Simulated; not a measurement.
**Data sheet: HfRu (DFT)**

HfRu:
```
CELL_PARAMETERS angstrom
      3.18160     0.00000     0.00000
      0.00000     3.18160     0.00000
      0.00000     0.00000     3.18160
ATOMIC_POSITIONS crystal
  Hf 0.00000 0.00000 0.00000
  Ru 0.50000 0.50000 0.50000
```

Space group Pm-3m (No. 221), CsCl type; conventional cell a = b = c = 3.1816 Å, α = β = γ = 90.00°.

Method: LDA (plane waves, PAW). Geometry: relaxed at this level of theory. Other levels are named where they apply.

Cell and energy:

| Quantity | Value |
|---|---|
| Volume per atom | 16.10 Å³ |
| Density | 14.41 g/cm³ |
| Formation energy from the elements (no fitted shifts) | -0.77 eV/atom |

Electronic structure:

| Quantity | Result |
|---|---|
| Electronic character | metallic (no gap) |
| Density of states at the Fermi level | 0.18 states/eV per atom (mean over ±0.08 eV) |

Mechanics:

| Item | Value |
|---|---|
| Bulk modulus (Birch–Murnaghan fit) | 227 GPa |
| Pressure derivative B′ | 4.3 |
| Elastic constants (relaxed ions, GPa) | C11 = 410, C12 = 134, C44 = 86.1 |
| Mechanical stability | stable (all eigenvalues of C positive) |
| Hill bulk and shear moduli | 226 and 104 GPa |
| Young's modulus | 271 GPa |
| Poisson's ratio | 0.30 |
| Debye temperature from the elastic constants | 354 K |

Phonons:

| Quantity | Value |
|---|---|
| Highest zone-centre frequency | 174 cm^-1 |
| Zone-centre stability | no imaginary mode at Γ |

Measured values beside these (the calculation is for a static lattice, so differences also hold thermal and zero-point effects unless the basis says static lattice):

| quantity | measured | LDA | basis and source |
|---|---|---|---|
| ΔH_f (eV/atom) | -0.95 | -0.77 | room temperature; 298 K; as given in Amanda Wang, Ryan Kingsbury, Matthew McDermott et al., Scientific Reports (2021), doi:10.1038/s41598-021-94550-5 |

The workflow started from a Materials Project entry (that database holds measured and hypothetical structures alike); the Crystallography Open Database files this formula in space group No. 221, but the cells were not matched. Whether it is the stable phase at ambient conditions was not checked. Symmetry was held in the LDA relaxation. No spin polarisation was allowed. As this level gives no gap, shear constants depend on the k-mesh and smearing (Fermi–Dirac, 0.1 eV here). As this level gives no gap, phonon frequencies hold no LO–TO term and depend on the k-mesh and smearing (Fermi–Dirac, 0.1 eV here). The references are the lowest solids computed at this level, not always the standard phases. Spin–orbit coupling is left out wherever it is not named.

Potentials: the later of the program's two PAW sets.
